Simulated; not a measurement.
According to DFT-PBEsol with PAW potentials, Zr in the hcp (Mg type) structure (P6_3/mmc) relaxes to a = 3.184 Å, c = 5.119 Å. Zr has 12 nearest neighbours from 3.15 Å (anticuboctahedral).

Electronic character: metallic (no gap).

An equation-of-state fit gives a bulk modulus of 97.6 GPa. The relaxed-ion elastic constants in GPa are C11 = 135, C12 = 79.3, C13 = 72.7, C33 = 172, C44 = 22.5. The elastic constants imply a Debye temperature near 243 K.

Measured, for comparison: V (Å³/atom) 23.18 [static lattice; 0 K; as given in K. Lejaeghere, V. Van Speybroeck, G. Van Oost et al., Critical reviews in solid state and materials sciences (2013), arXiv:1204.2733] against 22.47; B₀ (GPa) 95.9 [static lattice; 0 K; sources disagree; as given in Vázquez-Parga, Fernández-Martínez, Viñes, J. Chem. Theory Comput. (2023), doi:10.1021/acs.jctc.3c00612] against 97.6; C11 (GPa) 155 [0 K or low temperature; 4 K; as given in Emmanuel Clouet, Physical Review B (2012), arXiv:1210.1082] against 135. The calculation is for a static lattice.

Symmetry was held in the PBEsol relaxation. The run is not spin-polarised. As this level gives no gap, shear constants depend on the k-mesh and smearing (Fermi–Dirac, 0.1 eV here). Axis ratios of metals converge slowly with the k-mesh, so a and c are less sure than the volume. Spin–orbit coupling is left out wherever it is not named.

Potentials: the earlier of the program's two PAW sets. The files were generated under PBE; for other functionals the program regenerates the frozen cores, and for LDA and PBEsol the local potential too.
